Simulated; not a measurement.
With LDA in a plane-wave PAW code, Ru in the hcp (Mg type) structure (P6_3/mmc) relaxes to a = 2.675 Å, c = 4.226 Å. Ru has 12 nearest neighbours from 2.62 Å (anticuboctahedral).

Electronic character: metallic (no gap).

The bulk modulus is 366 GPa. The relaxed-ion elastic constants in GPa are C11 = 659, C12 = 217, C13 = 202, C33 = 740, C44 = 214. The elastic constants imply a Debye temperature near 587 K. The highest mode at Γ lies at 269 cm⁻¹.

Measured, for comparison: V (Å³/atom) 13.45 [static lattice; 0 K; as given in K. Lejaeghere, V. Van Speybroeck, G. Van Oost et al., Critical reviews in solid state and materials sciences (2013), arXiv:1204.2733] against 13.09; B₀ (GPa) 318 [static lattice; 0 K; as given in Vázquez-Parga, Fernández-Martínez, Viñes, J. Chem. Theory Comput. (2023), doi:10.1021/acs.jctc.3c00612] against 366; C11 (GPa) 563 [temperature not stated; as given in Michael J. Mehl, Dimitrios A. Papaconstantopoulos, Physical review. B, Condensed matter (1996), arXiv:mtrl-th/9602003] against 659. The calculation is for a static lattice.

The LDA relaxation kept the symmetry of its start; of distortions, only those at the zone centre were tested. No spin polarisation was allowed. As this level gives no gap, shear constants depend on the k-mesh and smearing (Fermi–Dirac, 0.1 eV here). As this level gives no gap, phonon frequencies hold no LO–TO term and depend on the k-mesh and smearing (Fermi–Dirac, 0.1 eV here). Axis ratios of metals converge slowly with the k-mesh, so a and c are less sure than the volume. Scalar-relativistic: spin–orbit coupling is off unless named, which matters more the heavier the elements.

Potentials: the earlier of the program's two PAW sets. The files were generated under PBE; for other functionals the program regenerates the frozen cores, and for LDA and PBEsol the local potential too.
